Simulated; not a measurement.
# AlCO+ (quintet): the correlation ladder, cc-pVDZ, part 2 of 2

Gaussian basis; cc-pVDZ, core rule «outside noble gas», up to 7 orbitals frozen.

### Step 8. CCSDT(Q) on UHF

File in.yaml:

```yaml
crystal:
  periodic: [false, false, false]
  atoms:
    - {symbol: Al, position_ang: [0.000000, 0.000000, 1.617200]}
    - {symbol: C, position_ang: [0.000000, 0.000000, -0.229400]}
    - {symbol: O, position_ang: [0.000000, 0.000000, -1.387800]}
basis:
  gaussian: {orbitals: cc-pVDZ}
total_charge: 1
magnetization: {spin_polarized: true, initial_magnetization: 4}
correlation: {method: ccsdt_q, electrons: outside_noble_gas}
```

Launch:

```sh
dft run in.yaml --threads 1 --pin off --events-out ev --progress --plain --max-ram 2393MiB
```

What it wrote, cut to the lines that bear on the results:

```text
Functional definition: HF
  name "HF"
  cite "Fock, Z. Phys. 61, 126 (1930) doi:10.1007/BF01340294"
  parent pbe
[...]
809 factors; integrals over basis functions are off by at most 2.1e-7 eV
[...]
mean field -9637.21469741 eV, -354.1611077911 hartree, gradient 8.2e-7 eV, S^2 6.016789; 14 other end points of the search recorded, 0 dependent functions left out
determinant -9637.21469741 eV, -354.1611077911 hartree, with singles and doubles -9644.43181167 eV, -354.4263318484 hartree
determinant -9634.66804428 eV, -354.0675200146 hartree, with singles and doubles -9641.52451820 eV, -354.3194907837 hartree
determinant -9634.53268463 eV, -354.0625456394 hartree, with singles and doubles -9642.70954776 eV, -354.3630398168 hartree
determinant -9634.09811726 eV, -354.0465755831 hartree, with singles and doubles -9642.75080665 eV, -354.3645560532 hartree
determinant -9633.79223712 eV, -354.0353346952 hartree, with singles and doubles -9640.58446452 eV, -354.2849444482 hartree
7 core orbitals not correlated: weight in the atoms' cores, before any rotation towards them, 1.000 or more for the frozen orbitals, at most 0.000 for the correlated occupied ones
reference -9637.21469741 eV, -354.1611077911 hartree; 8, 4 occupied and 31, 35 virtual orbitals, 809 factors
second order -6.44066279 eV of doubles, -0.00000000 eV of singles
cycle   1  -6.91274081 eV  change   -4.7e-1 eV  update   8.8e-2
[...]
cycle  27  -7.47410820 eV  change   -2.5e-7 eV  update   9.8e-7
perturbative correction -0.01950911 eV, -0.0007169465 hartree
Total energy: -9644.70831472 eV, -354.4364931480 hartree
```

Run time: 36 s. Hardware: 1 thread of Arm Neoverse V2, shared host; peak memory 0.42 GiB.

From the report: ⟨S²⟩ of the determinant 6.017 (pure quintet: 6.00); correlation -7.4936 eV; T1 0.028; largest double amplitude 0.10.

### Step 9. CASSCF and MRCISD+Q, 10 electrons in 11 orbitals

in.yaml: that of step 8 with these lines changed.

```diff
@@ -9,3 +9,3 @@
 total_charge: 1
-magnetization: {spin_polarized: true, initial_magnetization: 4}
-correlation: {method: ccsdt_q, electrons: outside_noble_gas}
+magnetization: {spin_polarized: false, initial_magnetization: 4}
+correlation: {method: fic_mrcisd_q, electrons: outside_noble_gas, active_space: {window: {electrons: 10, orbitals: 11}, shells: [{species: Al, l: s, shell: 3}, {species: Al, l: p, shell: 3}, {species: C, l: s, shell: 2}, {species: C, l: p, shell: 2}, {species: O, l: p, shell: 2}]}}
```

Same command.

What it wrote, cut to the lines that bear on the results:

```text
Functional definition: HF
  name "HF"
  cite "Fock, Z. Phys. 61, 126 (1930) doi:10.1007/BF01340294"
  parent pbe
[...]
809 factors; integrals over basis functions are off by at most 2.1e-7 eV
[...]
mean field -9636.97438051 eV, -354.1522763078 hartree, gradient 1.5e-6 eV, S^2 6.000000; 15 other end points of the search recorded, 0 dependent functions left out
reference -9636.97438051 eV, -354.1522763078 hartree; 15, 11 occupied and 31, 35 virtual orbitals, 809 factors
state -9639.45156709 eV, -354.2433112357 hartree
contracted CI cycle   1: correlation 0.00000000 eV, 0.0000000000 hartree, residual 2.33e1 eV
contracted CI cycle   2: correlation -4.74825486 eV, -0.1744951476 hartree, residual 3.84e0 eV
contracted CI cycle   3: correlation -4.89854009 eV, -0.1800180278 hartree, residual 8.27e-1 eV
contracted CI cycle   4: correlation -4.90661601 eV, -0.1803148125 hartree, residual 2.22e-1 eV
contracted CI cycle   5: correlation -4.90720915 eV, -0.1803366100 hartree, residual 6.21e-2 eV
contracted CI cycle   6: correlation -4.90725369 eV, -0.1803382467 hartree, residual 1.79e-2 eV
contracted CI cycle   7: correlation -4.90725721 eV, -0.1803383763 hartree, residual 5.38e-3 eV
contracted CI cycle   8: correlation -4.90725756 eV, -0.1803383889 hartree, residual 1.70e-3 eV
state -9639.45156709 eV, -354.2433112357 hartree; corrected -9644.64134835 eV, -354.4340321792 hartree
Total energy: -9644.64134835 eV, -354.4340321792 hartree
Checks for a lower state left out: starts, orbital_swaps
```

Run time: 15 s. Hardware: 1 thread of Arm Neoverse V2, shared host; peak memory 0.93 GiB.

From the report: 13,600 determinants; active occupations 1.98, 1.97, 1.97, 1.00, 1.00, 0.99, 0.98, 0.04, 0.02, 0.02, 0.01.

### Step 10. CASSCF and NEVPT4(SD), 10 electrons in 11 orbitals

File in.yaml:

```yaml
crystal:
  periodic: [false, false, false]
  atoms:
    - {symbol: Al, position_ang: [0.000000, 0.000000, 1.617200]}
    - {symbol: C, position_ang: [0.000000, 0.000000, -0.229400]}
    - {symbol: O, position_ang: [0.000000, 0.000000, -1.387800]}
basis:
  gaussian: {orbitals: cc-pVDZ}
total_charge: 1
magnetization: {spin_polarized: false, initial_magnetization: 4}
correlation: {method: fic_nevpt4_sd, electrons: outside_noble_gas, active_space: {window: {electrons: 10, orbitals: 11}, shells: [{species: Al, l: s, shell: 3}, {species: Al, l: p, shell: 3}, {species: C, l: s, shell: 2}, {species: C, l: p, shell: 2}, {species: O, l: p, shell: 2}]}}
```

Launched as before.

What it wrote, cut to the lines that bear on the results:

```text
Functional definition: HF
  name "HF"
  cite "Fock, Z. Phys. 61, 126 (1930) doi:10.1007/BF01340294"
  parent pbe
[...]
809 factors; integrals over basis functions are off by at most 2.1e-7 eV
[...]
mean field -9636.97438051 eV, -354.1522763078 hartree, gradient 1.5e-6 eV, S^2 6.000000; 15 other end points of the search recorded, 0 dependent functions left out
reference -9636.97438051 eV, -354.1522763078 hartree; 15, 11 occupied and 31, 35 virtual orbitals, 809 factors
state -9639.45156709 eV, -354.2433112357 hartree
state -9639.45156709 eV, -354.2433112357 hartree; corrected -9644.57972096 eV, -354.4317674144 hartree
Total energy: -9644.57972096 eV, -354.4317674144 hartree
Checks for a lower state left out: starts, orbital_swaps
```

It took 12 s on 1 thread of Arm Neoverse V2, shared host; peak memory 0.93 GiB.

From the report: 13,600 determinants; active occupations 1.98, 1.97, 1.97, 1.00, 1.00, 0.99, 0.98, 0.04, 0.02, 0.02, 0.01.

### Step 11. CASSCF and NEVPT2, 10 electrons in 11 orbitals

File in.yaml:

```yaml
crystal:
  periodic: [false, false, false]
  atoms:
    - {symbol: Al, position_ang: [0.000000, 0.000000, 1.617200]}
    - {symbol: C, position_ang: [0.000000, 0.000000, -0.229400]}
    - {symbol: O, position_ang: [0.000000, 0.000000, -1.387800]}
basis:
  gaussian: {orbitals: cc-pVDZ}
total_charge: 1
magnetization: {spin_polarized: false, initial_magnetization: 4}
correlation: {method: sc_nevpt2, electrons: outside_noble_gas, active_space: {window: {electrons: 10, orbitals: 11}, shells: [{species: Al, l: s, shell: 3}, {species: Al, l: p, shell: 3}, {species: C, l: s, shell: 2}, {species: C, l: p, shell: 2}, {species: O, l: p, shell: 2}]}}
```

Same command.

What it wrote, cut to the lines that bear on the results:

```text
Functional definition: HF
  name "HF"
  cite "Fock, Z. Phys. 61, 126 (1930) doi:10.1007/BF01340294"
  parent pbe
[...]
809 factors; integrals over basis functions are off by at most 2.1e-7 eV
[...]
mean field -9636.97438051 eV, -354.1522763078 hartree, gradient 1.5e-6 eV, S^2 6.000000; 15 other end points of the search recorded, 0 dependent functions left out
reference -9636.97438051 eV, -354.1522763078 hartree; 15, 11 occupied and 31, 35 virtual orbitals, 809 factors
state -9639.45156709 eV, -354.2433112357 hartree
state -9639.45156709 eV, -354.2433112357 hartree; corrected -9643.79854984 eV, -354.4030599053 hartree
Total energy: -9643.79854984 eV, -354.4030599053 hartree
Checks for a lower state left out: starts, orbital_swaps
```

Wall time 8 s (1 thread of Arm Neoverse V2, shared host).

From the report: 13,600 determinants; active occupations 1.98, 1.97, 1.97, 1.00, 1.00, 0.99, 0.98, 0.04, 0.02, 0.02, 0.01.

### Step 12. Natural occupations

Natural occupations of the CASSCF valence state about the gap (report; correlated orbitals 1 to 10): 1.981, 1.972, 1.971, 1.002, 1.001, 0.993, 0.982, 0.036, 0.023, 0.023. The count of effectively unpaired electrons, Σ n²(2 − n)², is 4.02; a single determinant of this spin has 4.

### Step 13. Misses and costs

The yardstick is UCCSDT(Q), where the cluster series has nearly closed. Rows without a time come out of other runs: HF, MP2 and CCSD of CCSD(T), CCSDT of CCSDT(Q), CASSCF and MRCISD of the multireference runs. The times of RCCSD(T), UCCSD(T) include forces.

Differences are taken before rounding.

```
            method  energy from the lowest RHF (meV)  from UCCSDT(Q) (meV)   time
               RHF                               0.0               +7734.0       
               UHF                            -240.3               +7493.7       
              RMP2                           -6714.7               +1019.3       
              UMP2                           -6681.0               +1053.1       
              CISD                           -6995.0                +739.0   15 s
             RCCSD                           -7453.3                +280.7       
             UCCSD                           -7460.2                +273.8       
          RCCSD(T)                           -7672.8                 +61.2  8.5 s
          UCCSD(T)                           -7673.8                 +60.3  8.5 s
           BCCD(T)                           -7668.9                 +65.1    7 s
            RCCSDT                           -7712.1                 +21.9       
            UCCSDT                           -7714.5                 +19.5       
         RCCSDT(Q)                           -7729.6                  +4.4   41 s
         UCCSDT(Q)                           -7734.0                     0   36 s
    CASSCF valence                           -2477.3               +5256.7       
    NEVPT2 valence                           -6824.3                +909.8    8 s
NEVPT4(SD) valence                           -7605.4                +128.6   12 s
    MRCISD valence                           -7384.5                +349.5       
  MRCISD+Q valence                           -7667.1                 +67.0   15 s
```

Among the levels timed on like hardware and quicker than the yardstick, those that no quicker one beats, quickest first: BCCD(T) (7 s, +65.1 meV); UCCSD(T) (8.5 s, +60.3 meV).

### Step 14. Outcome

What follows sums up all 2 parts.

```
                         quantity                      value
   UCCSDT(Q) below the RHF energy                 -7.7340 eV
              RMP2 from UCCSDT(Q)                +1019.3 meV
              UMP2 from UCCSDT(Q)                +1053.1 meV
             RCCSD from UCCSDT(Q)                 +280.7 meV
          RCCSD(T) from UCCSDT(Q)                  +61.2 meV
          UCCSD(T) from UCCSDT(Q)                  +60.3 meV
         RCCSDT(Q) from UCCSDT(Q)                   +4.4 meV
    NEVPT2 valence from UCCSDT(Q)                 +909.8 meV
NEVPT4(SD) valence from UCCSDT(Q)                 +128.6 meV
  MRCISD+Q valence from UCCSDT(Q)                  +67.0 meV
levels within 1 kcal/mol (43 meV)  RCCSDT, UCCSDT, RCCSDT(Q)
                    T1 diagnostic                      0.027
   effectively unpaired electrons                       4.02
```

**Reading.** RCCSD(T) lands +61.2 meV from the yardstick (0.8 % of the correlation energy). One determinant dominates. Of the multireference levels listed MRCISD+Q valence comes nearest in total energy (+67.0 meV), which doesn't show that its space is the better one. These misses are within one basis, not against nature; the frozen cores of restricted and unrestricted runs differ, which can shift their rows.

For cost: UCCSD(T) gets within 60.3 meV in 8.5 s, where UCCSDT(Q) took 36 s; the quickest level in the cost chart, BCCD(T), takes 7 s and misses by 65.1 meV.
